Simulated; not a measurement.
# CHNa (triplet): from Hartree-Fock to the top rungs at scale of all distances = 1.963, cc-pVDZ, part 2 of 2

Gaussian basis; cc-pVDZ, core rule «outside noble gas», up to 6 orbitals frozen.

### Step 8. CCSDT(Q) on UHF

in.yaml reads:

```yaml
crystal:
  periodic: [false, false, false]
  atoms:
    - {symbol: C, position_ang: [0.000000, 0.000000, 0.712053]}
    - {symbol: Na, position_ang: [0.000000, 0.000000, -3.587349]}
    - {symbol: H, position_ang: [0.000000, 0.000000, 2.875296]}
basis:
  gaussian: {orbitals: cc-pVDZ}
magnetization: {spin_polarized: true, initial_magnetization: 2}
correlation: {method: ccsdt_q, electrons: outside_noble_gas}
```

On the command line:

```console
$ dft run in.yaml --threads 1 --pin off --events-out ev --progress --plain --max-ram 2393MiB
```

Output, shortened:

```text
Functional definition: HF
  name "HF"
  cite "Fock, Z. Phys. 61, 126 (1930) doi:10.1007/BF01340294"
  parent pbe
[...]
647 factors; integrals over basis functions are off by at most 1.2e-7 eV
[...]
mean field -5443.38414734 eV, -200.0406777563 hartree, gradient 1.4e-6 eV, S^2 2.851689; 34 other end points of the search recorded, 0 dependent functions left out
determinant -5443.38414734 eV, -200.0406777563 hartree, with singles and doubles -5445.68805021 eV, -200.1253446252 hartree
determinant -5443.37851217 eV, -200.0404706678 hartree, with singles and doubles -5445.49464448 eV, -200.1182370958 hartree
determinant -5443.27126234 eV, -200.0365293094 hartree, with singles and doubles -5445.42798697 eV, -200.1157874774 hartree
determinant -5442.86655815 eV, -200.0216567047 hartree, with singles and doubles -5445.39439523 eV, -200.1145530039 hartree
[...]
determinant -5441.71527197 eV, -199.9793477178 hartree, with singles and doubles -5445.45160076 eV, -200.1166552683 hartree
determinant -5441.67991165 eV, -199.9780482500 hartree, with singles and doubles -5445.72886617 eV, -200.1268445842 hartree
determinant -5441.67991165 eV, -199.9780482500 hartree, with singles and doubles -5445.72464313 eV, -200.1266893904 hartree
6 core orbitals not correlated: weight in the atoms' cores, before any rotation towards them, 1.000 or more for the frozen orbitals, at most 0.000 for the correlated occupied ones
reference -5443.38414734 eV, -200.0406777563 hartree; 4, 2 occupied and 27, 29 virtual orbitals, 647 factors
second order -1.53168545 eV of doubles, -0.00000000 eV of singles
cycle   1  -1.93849763 eV  change   -4.1e-1 eV  update   5.6e-2
[...]
cycle  40  -2.57059801 eV  change   -6.6e-8 eV  update   3.1e-7
perturbative correction -0.00647408 eV, -0.0002379180 hartree
Total energy: -5445.96121942 eV, -200.1353834086 hartree
```

It took 15 s on 1 thread of Arm Neoverse V2, shared host.

From the report: ⟨S²⟩ of the determinant 2.852 (pure triplet: 2.00); correlation -2.5771 eV; T1 0.102; largest double amplitude 0.31. The determinant of CCSDT(Q) (⟨S²⟩ 2.85) is far from a pure spin state, so its energy mixes those of several spin states; high orders of coupled cluster remove much of that, low ones don't.

### Step 9. CASSCF and MRCISD+Q, 4 electrons in 4 orbitals

Changes to in.yaml since step 8:

```diff
@@ -8,3 +8,3 @@
   gaussian: {orbitals: cc-pVDZ}
-magnetization: {spin_polarized: true, initial_magnetization: 2}
-correlation: {method: ccsdt_q, electrons: outside_noble_gas}
+magnetization: {spin_polarized: false, initial_magnetization: 2}
+correlation: {method: fic_mrcisd_q, electrons: outside_noble_gas, active_space: {window: {electrons: 4, orbitals: 4}}}
```

Launched as before.

Output, shortened:

```text
Functional definition: HF
  name "HF"
  cite "Fock, Z. Phys. 61, 126 (1930) doi:10.1007/BF01340294"
  parent pbe
[...]
342 factors; integrals over basis functions are off by at most 2.1e-3 eV
[...]
mean field -5441.57705747 eV, -199.9742684284 hartree, gradient 5.1e-6 eV, S^2 2.000000; 9 other end points of the search recorded, 0 dependent functions left out
reference -5441.57705747 eV, -199.9742684284 hartree; 10, 8 occupied and 27, 29 virtual orbitals, 342 factors
state -5443.67891286 eV, -200.0515101894 hartree
contracted CI cycle   1: correlation 0.00000000 eV, 0.0000000000 hartree, residual 1.06e1 eV
contracted CI cycle   2: correlation -2.11081565 eV, -0.0775710445 hartree, residual 1.81e0 eV
contracted CI cycle   3: correlation -2.19520506 eV, -0.0806722981 hartree, residual 6.24e-1 eV
contracted CI cycle   4: correlation -2.20399669 eV, -0.0809953843 hartree, residual 1.82e-1 eV
[...]
contracted CI cycle   7: correlation -2.21350161 eV, -0.0813446840 hartree, residual 4.34e-2 eV
contracted CI cycle   8: correlation -2.21354551 eV, -0.0813462970 hartree, residual 1.35e-2 eV
contracted CI cycle   9: correlation -2.21354968 eV, -0.0813464503 hartree, residual 5.09e-3 eV
contracted CI cycle  10: correlation -2.21355034 eV, -0.0813464745 hartree, residual 1.91e-3 eV
contracted CI cycle  11: correlation -2.21355045 eV, -0.0813464786 hartree, residual 8.88e-4 eV
state -5443.24344789 eV, -200.0355071471 hartree; corrected -5445.59643294 eV, -200.1219777527 hartree
state -5442.13699861 eV, -199.9948458859 hartree; corrected -5446.29233651 eV, -200.1475517374 hartree
the orbitals are reached from a further start. From the first start the search ends at -5443.67891200 eV, -200.0515101578 hartree
WARN: the results are in doubt because another end's mean lies 1.542 eV lower, and its corrected mean 0.292 eV higher
Total energy: -5446.29233651 eV, -200.1475517374 hartree
In doubt: another end's mean lies 1.542 eV lower, and its corrected mean 0.292 eV higher
```

Run time: 2.1 s. Hardware: 1 thread of Arm Neoverse V2, shared host.

From the report: 8 determinants; active occupations 1.95, 1.00, 1.00, 0.05. Mind the lines of doubt at the end of the log.

### Step 10. CASSCF and NEVPT2, 4 electrons in 4 orbitals

Changes to in.yaml since step 9:

```diff
@@ -9,2 +9,2 @@
 magnetization: {spin_polarized: false, initial_magnetization: 2}
-correlation: {method: fic_mrcisd_q, electrons: outside_noble_gas, active_space: {window: {electrons: 4, orbitals: 4}}}
+correlation: {method: sc_nevpt2, electrons: outside_noble_gas, active_space: {window: {electrons: 4, orbitals: 4}}}
```

Launched as before.

Output, shortened:

```text
Functional definition: HF
  name "HF"
  cite "Fock, Z. Phys. 61, 126 (1930) doi:10.1007/BF01340294"
  parent pbe
[...]
342 factors; integrals over basis functions are off by at most 2.1e-3 eV
[...]
mean field -5441.57705747 eV, -199.9742684284 hartree, gradient 5.1e-6 eV, S^2 2.000000; 9 other end points of the search recorded, 0 dependent functions left out
reference -5441.57705747 eV, -199.9742684284 hartree; 10, 8 occupied and 27, 29 virtual orbitals, 342 factors
state -5443.67891286 eV, -200.0515101894 hartree
state -5443.67891286 eV, -200.0515101894 hartree; corrected -5445.32530341 eV, -200.1120139262 hartree
state -5442.13699861 eV, -199.9948458859 hartree
state -5442.13699861 eV, -199.9948458859 hartree; corrected -5444.46093788 eV, -200.0802490788 hartree
state -5443.67891286 eV, -200.0515101894 hartree; corrected -5445.32530341 eV, -200.1120139262 hartree
state -5443.24344789 eV, -200.0355071471 hartree
state -5443.24344789 eV, -200.0355071471 hartree; corrected -5444.87872721 eV, -200.0956025536 hartree
state -5443.67891286 eV, -200.0515101894 hartree; corrected -5445.32530341 eV, -200.1120139262 hartree
Total energy: -5445.32530341 eV, -200.1120139262 hartree
```

Run time: 1.4 s. Hardware: 1 thread of Arm Neoverse V2, shared host.

From the report: 18 determinants; active occupations 1.62, 1.00, 1.00, 0.38.

### Step 11. Full CI

Changes to in.yaml since step 10:

```diff
@@ -9,2 +9,2 @@
 magnetization: {spin_polarized: false, initial_magnetization: 2}
-correlation: {method: sc_nevpt2, electrons: outside_noble_gas, active_space: {window: {electrons: 4, orbitals: 4}}}
+correlation: {method: fci, electrons: outside_noble_gas}
```

The command is unchanged.

Output, shortened:

```text
Functional definition: HF
  name "HF"
  cite "Fock, Z. Phys. 61, 126 (1930) doi:10.1007/BF01340294"
  parent pbe
[...]
647 factors; integrals over basis functions are off by at most 1.2e-7 eV
[...]
mean field -5441.57708934 eV, -199.9742695999 hartree, gradient 5.2e-6 eV, S^2 2.000000; 9 other end points of the search recorded, 0 dependent functions left out
[...]
determinant -5441.57708934 eV, -199.9742695999 hartree, with singles and doubles -5445.72940530 eV, -200.1268643970 hartree
determinant -5441.47558275 eV, -199.9705393014 hartree, with singles and doubles -5445.34941788 eV, -200.1129001167 hartree
determinant -5440.82567442 eV, -199.9466556108 hartree, with singles and doubles -5443.64900796 eV, -200.0504112048 hartree
determinant -5441.57708934 eV, -199.9742695999 hartree, with singles and doubles -5445.72825237 eV, -200.1268220274 hartree
determinant -5441.47558275 eV, -199.9705393014 hartree, with singles and doubles -5445.43001339 eV, -200.1158619470 hartree
unrestricted determinant -5443.38414734 eV, -200.0406777563 hartree, S^2 2.8517
6 core orbitals not correlated: weight in the atoms' cores, before any rotation towards them, 1.000 or more for the frozen orbitals, at most 0.000 for the correlated occupied ones
reference -5441.57708934 eV, -199.9742695999 hartree; 4, 2 occupied and 27, 29 virtual orbitals, 647 factors
state -5445.95919286 eV, -200.1353089339 hartree
Total energy: -5445.95919286 eV, -200.1353089339 hartree
```

It took 1.8 min on 1 thread of Arm Neoverse V2, shared host; peak memory 0.78 GiB.

From the report: 5,050,836 determinants, symmetry B2.

### Step 12. Natural occupations

Natural occupations of the FCI state about the gap (report; correlated orbitals 1 to 10): 1.928, 1.641, 1.000, 0.990, 0.349, 0.048, 0.009, 0.007, 0.006, 0.005. The count of effectively unpaired electrons, Σ n²(2 − n)², is 2.71; a single determinant of this spin has 2.

### Step 13. Misses and costs

The yardstick is full CI for this spin, exact in this basis with these frozen cores. Rows without a time are mean-field rows or come out of runs for another level: lower rungs of the coupled-cluster runs, CASSCF and MRCISD of the multireference runs, or the Hartree-Fock search. The times of RCCSD(T), UCCSD(T) include forces.

Differences are taken before rounding.

```csv
method,energy from the lowest ROHF (kcal/mol),from FCI (kcal/mol),time
ROHF,0.00,+101.05,
UHF,-41.67,+59.38,
RMP2,-64.49,+36.57,
UMP2,-76.99,+24.06,
CISD,-90.44,+10.61,1.2 s
RCCSD,-95.73,+5.32,
UCCSD,-96.35,+4.71,
RCCSD(T),-100.09,+0.96,4.9 s
UCCSD(T),-98.68,+2.37,8.5 s
BCCD(T),-99.37,+1.68,4.4 s
RCCSDT,-100.92,+0.13,
UCCSDT,-100.95,+0.10,
RCCSDT(Q),-101.05,0.00,10 s
UCCSDT(Q),-101.10,-0.05,15 s
CASSCF pair,-48.47,+52.58,
NEVPT2 pair,-86.44,+14.62,1.4 s
FCI,-101.05,0,1.8 min
```

Among the levels timed on like hardware and quicker than the yardstick, those that no quicker one beats, quickest first: CISD (1.2 s, +10.61 kcal/mol); BCCD(T) (4.4 s, +1.68 kcal/mol); RCCSD(T) (4.9 s, +0.96 kcal/mol); RCCSDT(Q) (10 s, 0.00 kcal/mol).

Not comparable, so not listed: CASSCF and MRCISD+Q, 4 electrons in 4 orbitals (they don't share determinant, frozen orbitals or solution with the rows shown, or repeat one).

### Step 14. Results

This closing draws on all 2 parts.

| quantity | value |
| --- | --- |
| FCI from the ROHF energy | -4.3821 eV |
| RMP2 from FCI | +36.57 kcal/mol |
| UMP2 from FCI | +24.06 kcal/mol |
| RCCSD from FCI | +5.32 kcal/mol |
| RCCSD(T) from FCI | +0.96 kcal/mol |
| UCCSD(T) from FCI | +2.37 kcal/mol |
| RCCSDT(Q) from FCI | 0.00 kcal/mol |
| UCCSDT(Q) from FCI | -0.05 kcal/mol |
| NEVPT2 pair from FCI | +14.62 kcal/mol |
| levels within 1 kcal/mol (43 meV) | RCCSD(T), RCCSDT, UCCSDT, RCCSDT(Q), UCCSDT(Q) |
| T1 diagnostic | 0.067 |
| effectively unpaired electrons | 2.71 |

In words: RCCSD(T) lands +0.96 kcal/mol from the yardstick (1.0 % of the correlation energy). CCSD(T) misses by +0.96 kcal/mol on the restricted determinant and by +2.37 kcal/mol on the unrestricted one; the two need not hold the same state or core. UCCSDT(Q) falls below full CI: unrestricted runs freeze a spin-polarised core, another one than full CI's, and coupled cluster isn't variational. The occupations show static correlation (2.71 effectively unpaired electrons where one determinant has 2). These misses are within one basis, not against nature; the frozen cores of restricted and unrestricted runs differ, which can shift their rows.

Levels on UHF freeze UHF's core orbitals, full CI those of ROHF, so the U rows can settle a little off it for that reason alone.

With open shells the CI space here admits some higher excitations, so it is larger than plain CISD.

For cost: RCCSDT(Q) gets within 0.00 kcal/mol in 10 s, where FCI took 1.8 min; the quickest level in the cost chart, CISD, takes 1.2 s and misses by 10.61 kcal/mol.
